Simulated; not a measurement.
# AlSiH (triplet): one geometry, many settings at scale of all distances = 2.433, part 2 of 2

Gaussian basis; the settings change from run to run.

**7. NEVPT2(4,7)/def2-mTZVP**

The input, in.yaml:

```yaml
crystal:
  periodic: [false, false, false]
  atoms:
    - {symbol: Si, position_ang: [0.000000, 0.000000, 5.081564]}
    - {symbol: Al, position_ang: [0.000000, 0.000000, -0.595761]}
    - {symbol: H, position_ang: [0.000000, 0.000000, -4.485802]}
basis:
  gaussian: {orbitals: def2-mTZVP}
magnetization: {spin_polarized: false, initial_magnetization: 2}
correlation: {method: sc_nevpt2, electrons: outside_noble_gas, active_space: {window: {electrons: 4, orbitals: 7}, states: [{multiplicity: 3, weights: [0.5, 0.5, 0.5, 0.5]}, {multiplicity: 5, weights: [1]}], root: 2}}
```

Command:

```bash
$ dft run in.yaml --threads 1 --pin off --events-out ev --progress --plain --max-ram 2393MiB
```

The program printed, cut to the lines that bear on the results:

```text
Functional definition: HF
  name "HF"
  cite "Fock, Z. Phys. 61, 126 (1930) doi:10.1007/BF01340294"
  parent pbe
[...]
648 factors; integrals over basis functions are off by at most 1.9e-7 eV
[...]
mean field -14453.57163723 eV, -531.1589606856 hartree, gradient 1.1e-6 eV, S^2 2.000000; 21 other end points of the search recorded, 0 dependent functions left out
reference -14453.57163723 eV, -531.1589606856 hartree; 15, 13 occupied and 32, 34 virtual orbitals, 648 factors
state -14455.32322447 eV, -531.2233303292 hartree
state -14455.29138983 eV, -531.2221604279 hartree
state -14455.29138983 eV, -531.2221604278 hartree
state -14455.14109721 eV, -531.2166372761 hartree
state -14455.32322447 eV, -531.2233303292 hartree; corrected -14457.20795980 eV, -531.2925930752 hartree
state -14455.29138983 eV, -531.2221604279 hartree; corrected -14457.17520840 eV, -531.2913894834 hartree
state -14455.29138983 eV, -531.2221604278 hartree; corrected -14457.17520840 eV, -531.2913894833 hartree
state -14455.14109721 eV, -531.2166372761 hartree; corrected -14457.02734957 eV, -531.2859557716 hartree
state -14455.14517465 eV, -531.2167871192 hartree
state -14455.14517465 eV, -531.2167871192 hartree; corrected -14457.03225758 eV, -531.2861361376 hartree
Total energy: -14457.17520840 eV, -531.2913894833 hartree
```

Run time: 10 s. Hardware: 1 thread of Arm Neoverse V1, shared host.

From the report: 112 determinants; active occupations (of the averaged states) 1.12, 0.83, 0.59, 0.59, 0.39, 0.24, 0.24.

**8. CCSD on UHF/aug-cc-pVDZ**

The input, in.yaml:

```yaml
crystal:
  periodic: [false, false, false]
  atoms:
    - {symbol: Si, position_ang: [0.000000, 0.000000, 5.081564]}
    - {symbol: Al, position_ang: [0.000000, 0.000000, -0.595761]}
    - {symbol: H, position_ang: [0.000000, 0.000000, -4.485802]}
basis:
  gaussian: {orbitals: aug-cc-pVDZ}
magnetization: {spin_polarized: true, initial_magnetization: 2}
correlation: {method: ccsd, electrons: outside_noble_gas}
output: {forces: true}
```

The command is unchanged.

The program printed, cut to the lines that bear on the results:

```text
Functional definition: HF
  name "HF"
  cite "Fock, Z. Phys. 61, 126 (1930) doi:10.1007/BF01340294"
  parent pbe
[...]
636 factors; integrals over basis functions are off by at most 4.9e-4 eV
[...]
mean field -14455.41914281 eV, -531.2268552631 hartree, gradient 1.6e-6 eV, S^2 2.994591; 50 other end points of the search recorded, 0 dependent functions left out
determinant -14455.41914281 eV, -531.2268552631 hartree, with singles and doubles -14458.58537174 eV, -531.3432120302 hartree
determinant -14455.41444869 eV, -531.2266827576 hartree, with singles and doubles -14458.57630829 eV, -531.3428789547 hartree
determinant -14455.38269192 eV, -531.2255157177 hartree, with singles and doubles -14458.55552222 eV, -531.3421150806 hartree
determinant -14455.36982386 eV, -531.2250428251 hartree, with singles and doubles -14458.53599166 eV, -531.3413973459 hartree
[...]
10 core orbitals not correlated: weight in the atoms' cores, before any rotation towards them, 1.000 or more for the frozen orbitals, at most 0.000 for the correlated occupied ones
reference -14455.41914281 eV, -531.2268552631 hartree; 5, 3 occupied and 48, 50 virtual orbitals, 636 factors
second order -2.15066264 eV of doubles, -0.00000000 eV of singles
cycle   1  -3.18274526 eV  change    1.6e-6 eV  update   6.3e-6
[...]
cycle  22  -3.18273564 eV  change   -6.6e-9 eV  update   1.3e-8
WARN: the results are in doubt because among natural orbitals the method converges to other amplitudes
[...]
Total energy: -14458.60187844 eV, -531.3438186404 hartree
Atom 0 at     0.000000     0.000000     5.081564 Å, force     0.000000    -0.000000    -0.041456 eV/Å
Atom 1 at     0.000000     0.000000    -0.595761 Å, force     0.000000    -0.000000    -0.223926 eV/Å
Atom 2 at     0.000000     0.000000    -4.485802 Å, force    -0.000000     0.000000     0.265381 eV/Å
Dipole moment:     0.000000    -0.000000     0.209436 e Å
In doubt: among natural orbitals the method converges to other amplitudes
```

Wall time 72 s (1 thread of Arm Neoverse V1, shared host); peak memory 0.26 GiB.

From the report: ⟨S²⟩ of the determinant 2.995 (pure triplet: 2.00); correlation -3.1827 eV; T1 0.033; largest double amplitude 0.08. The determinant is far from a pure spin state, so its energy mixes those of several spin states (harmless only where they are near-degenerate, as at dissociation). Mind the lines of doubt at the end of the log.

**9. HF/6-31G**

The input, in.yaml:

```yaml
crystal:
  periodic: [false, false, false]
  atoms:
    - {symbol: Si, position_ang: [0.000000, 0.000000, 5.081564]}
    - {symbol: Al, position_ang: [0.000000, 0.000000, -0.595761]}
    - {symbol: H, position_ang: [0.000000, 0.000000, -4.485802]}
basis:
  gaussian: {orbitals: 6-31G}
magnetization: {spin_polarized: false, initial_magnetization: 2}
hamiltonian: {xc: hf}
output: {orbitals: {seedname: orbitals}}
```

The command is unchanged.

The program printed, cut to the lines that bear on the results:

```text
Functional definition: HF
  name "HF"
  cite "Fock, Z. Phys. 61, 126 (1930) doi:10.1007/BF01340294"
  parent pbe
[...]
311 factors; integrals over basis functions are off by at most 2.7e-4 eV
[...]
mean field -14452.59138162 eV, -531.1229369564 hartree, gradient 2.1e-6 eV, S^2 2.000000; 10 other end points of the search recorded, 0 dependent functions left out
reference -14452.59138162 eV, -531.1229369564 hartree; 15, 13 occupied and 13, 15 virtual orbitals, 311 factors
Total energy: -14452.59138162 eV, -531.1229369564 hartree
```

Run time: 0.78 s. Hardware: 1 thread of Arm Neoverse V1, shared host.

**10. HF/def2-SVP**

Changes to in.yaml since step 9:

```diff
@@ -7,5 +7,5 @@
 basis:
-  gaussian: {orbitals: 6-31G}
+  gaussian: {orbitals: def2-SVP}
 magnetization: {spin_polarized: false, initial_magnetization: 2}
 hamiltonian: {xc: hf}
-output: {orbitals: {seedname: orbitals}}
+output: {forces: true, orbitals: {seedname: orbitals}}
```

Launched as before.

The program printed, cut to the lines that bear on the results:

```text
Functional definition: HF
  name "HF"
  cite "Fock, Z. Phys. 61, 126 (1930) doi:10.1007/BF01340294"
  parent pbe
[...]
378 factors; integrals over basis functions are off by at most 3.2e-4 eV
[...]
mean field -14448.62357527 eV, -530.9771227625 hartree, gradient 1.6e-6 eV, S^2 2.000000; 12 other end points of the search recorded, 0 dependent functions left out
[...]
reference -14448.62357527 eV, -530.9771227625 hartree; 15, 13 occupied and 26, 28 virtual orbitals, 378 factors
Total energy: -14448.62357527 eV, -530.9771227625 hartree
Atom 0 at     0.000000     0.000000     5.081564 Å, force     0.000000    -0.000000    -0.042223 eV/Å
Atom 1 at     0.000000     0.000000    -0.595761 Å, force    -0.000000     0.000000     0.045589 eV/Å
Atom 2 at     0.000000     0.000000    -4.485802 Å, force    -0.000000     0.000000    -0.003366 eV/Å
Dipole moment:    -0.000000     0.000000     0.070395 e Å
```

Wall time 1.7 s (1 thread of Arm Neoverse V1, shared host).

**11. The runs in one table**

Where basis and cores are those of an earlier FCI/6-31G run (-14455.8185 eV), and the state is the same kind, the miss against it is given. † marks a result that the program doubts.

```
                                                level         correlated  functions  energy (eV)  from FCI (meV)    time
                                 BCCD on ROHF/6-31G †  outside noble gas         28  -14455.7630            55.4   7.5 s
                                MRCISD+Q(8,7)/6-31G †                all         28  -14456.6427                    32 s
     NEVPT4(SD)(4,3)/6-31G (mean of several states) †  outside noble gas         28  -13652.7214                   2.4 s
                                  CASCI(2,5)/def2-SVP                            41  -14448.6237                   1.7 s
                              BCCD(T) on ROHF/6-31G †                all         28  -14455.9869                    17 s
NEVPT2(4,7)/def2-mTZVP (excited root 2 of an average)  outside noble gas         47  -14457.1752                    10 s
                            CCSD on UHF/aug-cc-pVDZ †  outside noble gas         63  -14458.6019                    72 s
                                             HF/6-31G                            28  -14452.5914          3227.1  0.78 s
                                          HF/def2-SVP                            41  -14448.6236                   1.7 s
```

**12. Results**

This closing draws on all 2 parts.

```
quantity                            value
    runs                                9
quickest                 HF/6-31G, 0.78 s
 slowest  CCSD on UHF/aug-cc-pVDZ †, 72 s
```

Total energies in different bases, with other cores or another treatment of relativity can't be set against each other. CCSD on UHF/aug-cc-pVDZ † took 92 times as long as HF/6-31G; the jobs differ in more than the method. Hartree-Fock, CASSCF and CASCI lack dynamic correlation by design.
